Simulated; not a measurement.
In plane-wave PAW PBEsol, Ni in the fcc (Cu type) structure (Fm-3m) relaxes to a = 3.457 Å. Ni has 12 nearest neighbours from 2.44 Å (cuboctahedral).

Electronic character: metallic (no gap). The magnetic state found is non-magnetic (starting moments vanished).

The bulk modulus is 234 GPa. The relaxed-ion elastic constants in GPa are C11 = 306, C12 = 199, C44 = 144. The elastic constants imply a Debye temperature near 490 K.

Measured, for comparison: a (Å) 3.508 [static lattice; 0 K; as given in Daniel Mejia-Rodriguez, S. B. Trickey, Physical review. B. (2018), arXiv:1807.09216] against 3.457; B₀ (GPa) 192 [static lattice; 0 K; as given in Daniel Mejia-Rodriguez, S. B. Trickey, Physical review. B. (2018), arXiv:1807.09216] against 234; C11 (GPa) 261 [0 K or low temperature; 0 K; as given in Changle Li, Song Lu, Levente Vitos, Scripta Materialia (2021), arXiv:2102.01972] against 306. The calculation is for a static lattice.

The cell was relaxed with PBEsol under the symmetry of its start. The workflow began spin-polarised and lost its moments. Textbook magnetic order: ferromagnetic. As this level gives no gap, shear constants depend on the k-mesh and smearing (Fermi–Dirac, 0.1 eV here). On the denser mesh and wider smearing of the elastic run this cell carries a stress of 0.6 GPa.

Potentials: the earlier of the program's two PAW sets. The files were generated under PBE; for other functionals the program regenerates the frozen cores, and for LDA and PBEsol the local potential too.
